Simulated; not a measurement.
In PBE in a plane-wave PAW code, PbO$_{2}$ in the rutile structure (P4_2/mnm) relaxes to a = 5.081 Å, c = 3.444 Å. Pb has 6 nearest neighbours from 2.21 Å (octahedral); O has 3 nearest neighbours from 2.21 Å (trigonal planar). Its formation energy from the elements is -75 kJ/mol of atoms, with no fitted shifts.

Electronic character: metallic (no gap). Gap from PBE with spin–orbit coupling: none (metallic).

The bulk modulus is 105 GPa. The relaxed-ion elastic constants in GPa are C11 = 119, C12 = 93.2, C13 = 98.5, C33 = 236, C44 = 39.3, C66 = 122. The elastic constants imply a Debye temperature near 294 K. The highest mode at Γ lies at 17.33 THz. Bader charges are Pb +2.04, O -1.02 e.

Measured, for comparison: a (Å) 4.958 [room temperature; as given in Zenji Hiroi, Progress in Solid State Chemistry (2015), arXiv:1503.02262] against 5.081; c (Å) 3.388 [room temperature; as given in Zenji Hiroi, Progress in Solid State Chemistry (2015), arXiv:1503.02262] against 3.444; ΔH_f (eV/atom) -0.95 [room temperature; 298 K; as given in arXiv:1811.08952] against -0.77. The calculation is for a static lattice.

Symmetry was held in the PBE relaxation; of distortions, only those at the zone centre were tested. As this level gives no gap, shear constants depend on the k-mesh and smearing (Fermi–Dirac, 0.1 eV here). As this level gives no gap, phonon frequencies hold no LO–TO term and depend on the k-mesh and smearing (Fermi–Dirac, 0.1 eV here). The references are the lowest solids computed at this level, not always the standard phases (solids in place of the gases). Spin–orbit coupling is left out wherever it is not named.

Potentials: the later of the program's two PAW sets.
